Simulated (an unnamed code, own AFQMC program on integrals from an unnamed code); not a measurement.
**NH+ (doublet): AFQMC on the coupled-cluster ladder, cc-pVTZ**

How near does AFQMC come to the top of the ladder for NH+ (doublet)?

Method: cc-pVTZ, frozen cores; program: unnamed code, Gaussian basis, and an in-house AFQMC program on its integrals; all values are calculated.

The runs, in order: Full CI; PBE (unrestricted); r2SCAN (unrestricted); PBE0 (unrestricted); B3LYP (unrestricted); wB97M-V (unrestricted); B2PLYP (unrestricted); CCSD(T) on UHF; Full CI; CCSDT(Q) on UHF; Phaseless AFQMC, CISD trial on UHF; Phaseless AFQMC, single-determinant trial on UHF; Free-projection AFQMC, CISD trial on UHF.

3 further runs of the same task are left out: 3 that didn't finish.

## 1. What is computed

The geometry is a PBE0/def2-TZVP stationary point (not a proven minimum) of the parent state, kept for this charge and spin.

2 atoms, charge 1, spin multiplicity 2.

Atoms are counted from 1 here; the program's logs count them from 0.

Bond lengths: N1–H2 1.039 Å.

## 2. Full CI

The input, in.yaml:

```yaml
crystal:
  periodic: [false, false, false]
  atoms:
    - {symbol: N, position_ang: [0.000000, 0.000000, 0.000000]}
    - {symbol: H, position_ang: [0.000000, 0.000000, 1.038535]}
basis:
  gaussian: {orbitals: cc-pVTZ}
total_charge: 1
magnetization: {spin_polarized: false, initial_magnetization: 1}
correlation: {method: fci, electrons: outside_noble_gas}
```

Command:

```bash
> dft run in.yaml --threads 1 --pin off --events-out ev --progress --plain --max-ram 1843MiB
```

The program printed:

```text
Functional definition: HF
  name "HF"
  cite "Fock, Z. Phys. 61, 126 (1930) doi:10.1007/BF01340294"
  parent pbe
  exchange = exact_x
  correlation = 0
487 factors; integrals over basis functions are off by at most 1.8e-7 eV
mean field evaluation 1: about -1482.9216 eV, gradient 1.0e1 eV
mean field evaluation 2: about -1482.9222 eV, gradient 1.0e1 eV
mean field evaluation 4: about -1483.1570 eV, gradient 4.2e-1 eV
mean field evaluation 8: about -1483.1574 eV, gradient 9.9e-5 eV
mean field evaluation 16: about -1483.1574 eV, gradient 6.8e-7 eV
mean field -1483.15739475 eV, -54.5050289370 hartree, gradient 5.7e-7 eV, S^2 0.750000; 2 other end points of the search recorded, 0 dependent functions left out
mean field evaluation 32: about -1483.5140 eV, gradient 3.7e-1 eV
1 core orbitals not correlated: weight in the atoms' cores, before any rotation towards them, 1.000 or more for the frozen orbitals, at most 0.000 for the correlated occupied ones
reference -1483.15739475 eV, -54.5050289370 hartree; 3, 2 occupied and 40, 41 virtual orbitals, 487 factors
state -1487.10547527 eV, -54.6501182199 hartree
Total energy: -1487.10547527 eV, -54.6501182199 hartree
```

Run time: 40 s. Hardware: 1 thread of Arm Neoverse V1, shared host; peak memory 0.42 GiB.

From the report: 2,785,730 determinants, symmetry B1.

## 3. PBE (unrestricted)

Changes to in.yaml since step 2:

```diff
@@ -8,3 +8,4 @@
 total_charge: 1
-magnetization: {spin_polarized: false, initial_magnetization: 1}
-correlation: {method: fci, electrons: outside_noble_gas}
+magnetization: {spin_polarized: true, initial_magnetization: 1}
+hamiltonian: {xc: {name: PBE}}
+output: {orbitals: {seedname: orbitals}}
```

The command is unchanged.

The program printed:

```text
Functional definition: PBE
  name "PBE"
  cite "Perdew, Burke & Ernzerhof, Phys. Rev. Lett. 77, 3865 (1996) doi:10.1103/PhysRevLett.77.3865"
  parent pbe
  parameter kappa = 0.804
  parameter beta = 0.06672455060314922
  exchange = pbe_x(kappa = kappa, mu = beta*pi^2/3)
  correlation = pbe_c(beta = beta)
235 factors; their error is unknown
mean field evaluation 1: about -1485.3155 eV, gradient 2.4e1 eV
mean field evaluation 2: about -1485.6704 eV, gradient 2.1e1 eV
mean field evaluation 4: about -1487.5115 eV, gradient 1.9e-1 eV
mean field evaluation 8: about -1487.5058 eV, gradient 7.6e-4 eV
mean field evaluation 16: about -1487.5670 eV, gradient 8.6e-1 eV
mean field evaluation 32: about -1487.5058 eV, gradient 6.9e-6 eV
mean field -1487.59612786 eV, -54.6681493699 hartree, gradient 8.9e-6 eV, S^2 1.100164; 4 other end points of the search recorded, 0 dependent functions left out
reference -1487.59614368 eV, -54.6681499512 hartree; 4, 3 occupied and 40, 41 virtual orbitals, 235 factors
Total energy: -1487.59614368 eV, -54.6681499512 hartree
```

Run time: 0.87 s. Hardware: 1 thread of Arm Neoverse V1, shared host.

From the report: ⟨S²⟩ of the determinant 1.100 (pure doublet: 0.75).

## 4. r2SCAN (unrestricted)

Changes to in.yaml since step 3:

```diff
@@ -9,3 +9,2 @@
 magnetization: {spin_polarized: true, initial_magnetization: 1}
-hamiltonian: {xc: {name: PBE}}
-output: {orbitals: {seedname: orbitals}}
+hamiltonian: {xc: {name: r2SCAN}}
```

Same command.

The program printed:

```text
Functional definition: r2SCAN
  name "r2SCAN"
  cite "Furness, Kaplan, Ning, Perdew & Sun, J. Phys. Chem. Lett. 11, 8208 (2020) doi:10.1021/acs.jpclett.0c02405"
  cite "Furness, Kaplan, Ning, Perdew & Sun, J. Phys. Chem. Lett. 11, 9248 (2020) doi:10.1021/acs.jpclett.0c03077"
  parent r2scan
  parameter k0 = 0.174
  parameter k1 = 0.065
  parameter a1 = 4.9479
  exchange = r2scan_x(k0 = k0, k1 = k1, a1 = a1)
  correlation = r2scan_c
235 factors; their error is unknown
mean field evaluation 1: about -1487.0005 eV, gradient 2.0e1 eV
mean field evaluation 2: about -1487.7011 eV, gradient 1.4e1 eV
mean field evaluation 4: about -1488.5354 eV, gradient 1.8e-1 eV
mean field evaluation 8: about -1488.5318 eV, gradient 1.1e-3 eV
mean field evaluation 16: about -1488.7518 eV, gradient 6.6e-1 eV
mean field evaluation 32: about -1487.9062 eV, gradient 4.5e0 eV
mean field -1488.75725523 eV, -54.7108200138 hartree, gradient 5.6e-5 eV, S^2 1.240676; 3 other end points of the search recorded, 0 dependent functions left out
reference -1488.75725936 eV, -54.7108201657 hartree; 4, 3 occupied and 40, 41 virtual orbitals, 235 factors
Total energy: -1488.75725936 eV, -54.7108201657 hartree
```

Run time: 1.5 s. Hardware: 1 thread of Arm Neoverse V1, shared host.

From the report: ⟨S²⟩ of the determinant 1.241 (pure doublet: 0.75).

## 5. PBE0 (unrestricted)

Changes to in.yaml since step 4:

```diff
@@ -9,2 +9,3 @@
 magnetization: {spin_polarized: true, initial_magnetization: 1}
-hamiltonian: {xc: {name: r2SCAN}}
+hamiltonian: {xc: {name: PBE0}}
+output: {orbitals: {seedname: orbitals}}
```

Same command.

The program printed:

```text
Functional definition: PBE0
  name "PBE0"
  cite "Adamo & Barone, J. Chem. Phys. 110, 6158 (1999) doi:10.1063/1.478522"
  cite "Perdew, Burke & Ernzerhof, Phys. Rev. Lett. 77, 3865 (1996) doi:10.1103/PhysRevLett.77.3865"
  parent pbe
  parameter a = 0.25
  parameter kappa = 0.804
  parameter beta = 0.06672455060314922
  exchange = (1 - a)*pbe_x(kappa = kappa, mu = beta*pi^2/3) + a*exact_x
  correlation = pbe_c(beta = beta)
238 factors; their error is unknown
mean field evaluation 1: about -1486.5454 eV, gradient 1.8e1 eV
mean field evaluation 2: about -1487.2926 eV, gradient 1.1e1 eV
mean field evaluation 4: about -1487.7527 eV, gradient 7.6e-2 eV
mean field evaluation 8: about -1487.7506 eV, gradient 2.9e-3 eV
mean field evaluation 16: about -1487.8205 eV, gradient 8.4e-1 eV
mean field evaluation 32: about -1487.7506 eV, gradient 6.1e-6 eV
mean field -1487.85861537 eV, -54.6777956081 hartree, gradient 1.9e-5 eV, S^2 1.122730; 3 other end points of the search recorded, 0 dependent functions left out
reference -1487.85862697 eV, -54.6777960342 hartree; 4, 3 occupied and 40, 41 virtual orbitals, 238 factors
Total energy: -1487.85862697 eV, -54.6777960342 hartree
```

Run time: 0.81 s. Hardware: 1 thread of Arm Neoverse V1, shared host.

From the report: ⟨S²⟩ of the determinant 1.123 (pure doublet: 0.75).

## 6. B3LYP (unrestricted)

Changes to in.yaml since step 5:

```diff
@@ -9,3 +9,2 @@
 magnetization: {spin_polarized: true, initial_magnetization: 1}
-hamiltonian: {xc: {name: PBE0}}
-output: {orbitals: {seedname: orbitals}}
+hamiltonian: {xc: {name: B3LYP}}
```

Same command.

The program printed:

```text
Functional definition: B3LYP
  name "B3LYP"
  cite "Stephens, Devlin, Chabalowski & Frisch, J. Phys. Chem. 98, 11623 (1994) doi:10.1021/j100096a001"
  cite "Becke, Phys. Rev. A 38, 3098 (1988) doi:10.1103/PhysRevA.38.3098"
  cite "Lee, Yang & Parr, Phys. Rev. B 37, 785 (1988) doi:10.1103/PhysRevB.37.785"
  cite "Vosko, Wilk & Nusair, Can. J. Phys. 58, 1200 (1980) doi:10.1139/p80-159"
  parameter a0 = 0.2
  parameter ax = 0.72
  parameter ac = 0.81
  exchange = (1 - a0 - ax)*slater_x + ax*b88_x + a0*exact_x
  correlation = (1 - ac)*vwn_rpa_c + ac*lyp_c
235 factors; their error is unknown
mean field evaluation 1: about -1488.0439 eV, gradient 2.0e1 eV
mean field evaluation 2: about -1488.8278 eV, gradient 1.4e1 eV
mean field evaluation 4: about -1489.5807 eV, gradient 8.9e-2 eV
mean field evaluation 8: about -1489.5779 eV, gradient 9.5e-4 eV
mean field evaluation 16: about -1489.6189 eV, gradient 5.5e-1 eV
mean field evaluation 32: about -1489.5779 eV, gradient 1.6e-5 eV
mean field -1489.62695122 eV, -54.7427807519 hartree, gradient 1.6e-5 eV, S^2 1.016044; 5 other end points of the search recorded, 0 dependent functions left out
reference -1489.62706344 eV, -54.7427848760 hartree; 4, 3 occupied and 40, 41 virtual orbitals, 235 factors
Total energy: -1489.62706344 eV, -54.7427848760 hartree
```

Run time: 1.1 s. Hardware: 1 thread of Arm Neoverse V1, shared host.

From the report: ⟨S²⟩ of the determinant 1.016 (pure doublet: 0.75).

## 7. wB97M-V (unrestricted)

Changes to in.yaml since step 6:

```diff
@@ -9,2 +9,3 @@
 magnetization: {spin_polarized: true, initial_magnetization: 1}
-hamiltonian: {xc: {name: B3LYP}}
+hamiltonian: {xc: {name: wB97M-V}}
+output: {orbitals: {seedname: orbitals}}
```

Launched as before.

The program printed:

```text
Functional definition: wB97M-V
  name "wB97M-V"
  cite "Mardirossian & Head-Gordon, J. Chem. Phys. 144, 214110 (2016) doi:10.1063/1.4952647"
  cite "Becke, J. Chem. Phys. 107, 8554 (1997) doi:10.1063/1.475007"
  cite "Vydrov & Van Voorhis, J. Chem. Phys. 133, 244103 (2010) doi:10.1063/1.3521275"
  # Of w^i u^j: cxij and so on, Table III.
  parameter omega = 0.3/bohr
  parameter cx = 0.15
  parameter cx01 = 1.007
  parameter cx10 = 0.259
  parameter css00 = 0.443
  parameter css04 = -1.437
  parameter css10 = -4.535
  parameter css20 = -3.390
  parameter css43 = 4.278
  parameter cos00 = 1.000
  parameter cos10 = 1.358
  parameter cos20 = 2.924
  parameter cos21 = -8.812
  parameter cos60 = -1.390
  parameter cos61 = 9.142
  parameter b = 6.0
  parameter c = 0.01
  gx(w, u) = 1 - cx + cx01*u + cx10*w
  gss(w, u) = css00 + css04*u^4 + css10*w + css20*w^2 + css43*w^4*u^3
  gos(w, u) = cos00 + cos10*w + (cos20 + cos21*u)*w^2 + (cos60 + cos61*u)*w^6
  exchange = spin_sum(e_x_unif_sr(omega)*gx(b97_w, b97_u_x)) + cx*exact_x_sr(omega) + exact_x_lr(omega)
  correlation = spin_sum(e_c_pw_mod_same_spin*gss(b97_w, b97_u_same))
      + integral(e_c_pw_mod_opposite_spin*gos(b97_w_opposite, b97_u_opposite)) + vv10(b, c)
235 factors; their error is unknown
48 factors; integrals over basis functions are off by at most 1.2e-4 eV
mean field evaluation 1: about -1488.4186 eV, gradient 1.5e1 eV
mean field evaluation 2: about -1489.0493 eV, gradient 5.9e0 eV
mean field evaluation 4: about -1489.1647 eV, gradient 7.0e-2 eV
mean field evaluation 8: about -1489.1612 eV, gradient 8.4e-4 eV
mean field evaluation 16: about -1489.1612 eV, gradient 1.3e-6 eV
mean field -1489.16119489 eV, -54.7256645224 hartree, gradient 1.4e-6 eV, S^2 0.752033; 1 other end points of the search recorded, 0 dependent functions left out
reference -1489.16121097 eV, -54.7256651133 hartree; 4, 3 occupied and 40, 41 virtual orbitals, 235 factors
Total energy: -1489.16121097 eV, -54.7256651133 hartree
```

Run time: 2.1 s. Hardware: 1 thread of Arm Neoverse V1, shared host.

From the report: ⟨S²⟩ of the determinant 0.752 (pure doublet: 0.75).

## 8. B2PLYP (unrestricted)

Changes to in.yaml since step 7:

```diff
@@ -9,3 +9,3 @@
 magnetization: {spin_polarized: true, initial_magnetization: 1}
-hamiltonian: {xc: {name: wB97M-V}}
-output: {orbitals: {seedname: orbitals}}
+hamiltonian: {xc: {name: B2PLYP}}
+correlation: {electrons: outside_noble_gas}
```

Same command.

The program printed:

```text
Functional definition: B2PLYP
  name "B2PLYP"
  cite "Grimme, J. Chem. Phys. 124, 034108 (2006) doi:10.1063/1.2148954"
  cite "Becke, Phys. Rev. A 38, 3098 (1988) doi:10.1103/PhysRevA.38.3098"
  cite "Lee, Yang & Parr, Phys. Rev. B 37, 785 (1988) doi:10.1103/PhysRevB.37.785"
  parameter a = 0.53
  parameter c = 0.27
  exchange = (1 - a)*b88_x + a*exact_x
  correlation = (1 - c)*lyp_c + c*(mp2_os + mp2_ss)
257 factors; integrals over basis functions are off by at most 1.0e-3 eV
mean field evaluation 1: about -1486.9020 eV, gradient 1.4e1 eV
mean field evaluation 2: about -1486.9018 eV, gradient 1.4e1 eV
mean field evaluation 4: about -1487.5599 eV, gradient 5.2e-1 eV
mean field evaluation 8: about -1487.5611 eV, gradient 5.4e-3 eV
mean field evaluation 16: about -1487.6293 eV, gradient 7.6e-1 eV
mean field evaluation 32: about -1487.5611 eV, gradient 1.0e-3 eV
mean field -1487.66086810 eV, -54.6705285299 hartree, gradient 1.5e-6 eV, S^2 1.103681; 2 other end points of the search recorded, 0 dependent functions left out
1 core orbitals not correlated: weight in the atoms' cores, before any rotation towards them, 1.000 or more for the frozen orbitals, at most 0.000 for the correlated occupied ones
reference -1487.66093865 eV, -54.6705311227 hartree; 3, 2 occupied and 40, 41 virtual orbitals, 257 factors
second order -3.33379541 eV of doubles, -0.00000000 eV of singles
Total energy: -1488.56106341 eV, -54.7036100975 hartree
```

It took 0.84 s on 1 thread of Arm Neoverse V1, shared host.

From the report: ⟨S²⟩ of the determinant 1.104 (pure doublet: 0.75).

## 9. CCSD(T) on UHF

Changes to in.yaml since step 8:

```diff
@@ -9,3 +9,2 @@
 magnetization: {spin_polarized: true, initial_magnetization: 1}
-hamiltonian: {xc: {name: B2PLYP}}
-correlation: {electrons: outside_noble_gas}
+correlation: {method: ccsd_t, electrons: outside_noble_gas, hamiltonian_folder: ham}
```

Launched as before.

The program printed:

```text
Functional definition: HF
  name "HF"
  cite "Fock, Z. Phys. 61, 126 (1930) doi:10.1007/BF01340294"
  parent pbe
  exchange = exact_x
  correlation = 0
257 factors; integrals over basis functions are off by at most 1.0e-3 eV
mean field evaluation 1: about -1482.9550 eV, gradient 9.3e0 eV
mean field evaluation 2: about -1482.9559 eV, gradient 9.3e0 eV
mean field evaluation 4: about -1483.2891 eV, gradient 5.6e-1 eV
mean field evaluation 8: about -1483.2913 eV, gradient 2.3e-4 eV
mean field evaluation 16: about -1483.5191 eV, gradient 2.9e-2 eV
mean field evaluation 32: about -1483.2913 eV, gradient 1.1e-5 eV
mean field evaluation 64: about -1483.2913 eV, gradient 1.3e-1 eV
mean field evaluation 96: about -1483.2913 eV, gradient 3.0e-3 eV
mean field evaluation 128: about -1483.5192 eV, gradient 6.0e-4 eV
mean field evaluation 160: about -1481.8727 eV, gradient 2.9e0 eV
mean field evaluation 192: about -1481.9608 eV, gradient 7.8e-2 eV
mean field evaluation 224: about -1481.9158 eV, gradient 2.2e0 eV
mean field evaluation 256: about -1479.6950 eV, gradient 1.3e-1 eV
mean field evaluation 288: about -1481.9601 eV, gradient 1.3e-1 eV
mean field evaluation 320: about -1483.2913 eV, gradient 5.7e-3 eV
mean field evaluation 352: about -1483.2913 eV, gradient 2.0e-6 eV
mean field -1483.51915617 eV, -54.5183234238 hartree, gradient 1.3e-6 eV, S^2 1.233902; 10 other end points of the search recorded, 0 dependent functions left out
determinant -1483.51915617 eV, -54.5183234238 hartree, with singles and doubles -1486.95397528 eV, -54.6445506980 hartree
determinant -1481.96073135 eV, -54.4610523682 hartree, with singles and doubles -1485.86890994 eV, -54.6046752821 hartree
determinant -1481.92464251 eV, -54.4597261278 hartree, with singles and doubles -1485.74963243 eV, -54.6002919144 hartree
determinant -1483.29134028 eV, -54.5099513444 hartree, with singles and doubles -1487.05325799 eV, -54.6481992703 hartree
1 core orbitals not correlated: weight in the atoms' cores, before any rotation towards them, 1.000 or more for the frozen orbitals, at most 0.000 for the correlated occupied ones
reference -1483.51915617 eV, -54.5183234238 hartree; 3, 2 occupied and 40, 41 virtual orbitals, 257 factors
second order -2.69837423 eV of doubles, -0.00000000 eV of singles
cycle   1  -3.40117860 eV  change   -3.6e-1 eV  update   1.8e-2
cycle   2  -3.41217302 eV  change   -1.1e-2 eV  update   7.1e-3
cycle   3  -3.42037540 eV  change   -8.2e-3 eV  update   5.4e-3
cycle   4  -3.42781432 eV  change   -7.4e-3 eV  update   4.8e-3
cycle   5  -3.44103894 eV  change   -1.3e-2 eV  update   4.3e-3
cycle   6  -3.45373227 eV  change   -1.3e-2 eV  update   3.4e-3
cycle   7  -3.45890847 eV  change   -5.2e-3 eV  update   2.7e-3
cycle   8  -3.46446619 eV  change   -5.6e-3 eV  update   2.2e-3
cycle   9  -3.46946610 eV  change   -5.0e-3 eV  update   1.3e-3
cycle  10  -3.47007898 eV  change   -6.1e-4 eV  update   4.9e-4
cycle  11  -3.46984147 eV  change    2.4e-4 eV  update   2.4e-4
cycle  12  -3.46984307 eV  change   -1.6e-6 eV  update   1.1e-4
cycle  13  -3.46982693 eV  change    1.6e-5 eV  update   6.2e-5
cycle  14  -3.46981796 eV  change    9.0e-6 eV  update   3.3e-5
cycle  15  -3.46981620 eV  change    1.8e-6 eV  update   2.2e-5
cycle  16  -3.46980821 eV  change    8.0e-6 eV  update   1.1e-5
cycle  17  -3.46980054 eV  change    7.7e-6 eV  update   5.8e-6
cycle  18  -3.46978562 eV  change    1.5e-5 eV  update   4.4e-6
cycle  19  -3.46976947 eV  change    1.6e-5 eV  update   3.4e-6
cycle  20  -3.46975992 eV  change    9.6e-6 eV  update   1.8e-6
cycle  21  -3.46975631 eV  change    3.6e-6 eV  update   9.6e-7
cycle  22  -3.46975365 eV  change    2.7e-6 eV  update   5.3e-7
perturbative correction -0.08637814 eV, -0.0031743381 hartree
Total energy: -1487.07528796 eV, -54.6490088568 hartree
```

It took 1.2 s on 1 thread of Arm Neoverse V1, shared host.

From the report: ⟨S²⟩ of the determinant 1.234 (pure doublet: 0.75); correlation -3.5561 eV; T1 0.108; largest double amplitude 0.10.

This run also writes the integrals to the folder ham.

## 10. Full CI

The input, in.yaml:

```yaml
hamiltonian:
  integrals:
    folder: ../ham
correlation: {method: fci}
```

Same command.

The program printed:

```text
Functional definition: HF
  name "HF"
  cite "Fock, Z. Phys. 61, 126 (1930) doi:10.1007/BF01340294"
  parent pbe
  exchange = exact_x
  correlation = 0
reference -1483.51915617 eV, -54.5183234238 hartree; 3, 2 occupied and 40, 41 virtual orbitals, 257 factors
Error: with vectors over 11143923 determinants and the model space of their search the run needs 1.83 GiB of the host's memory, and 1.79 GiB are given
refused for memory
```

It took 0.12 s on 1 thread of Arm Neoverse V1, shared host.

The run was refused for memory; it gives no energy for the table.

(Part 1 of 2 ends here.)
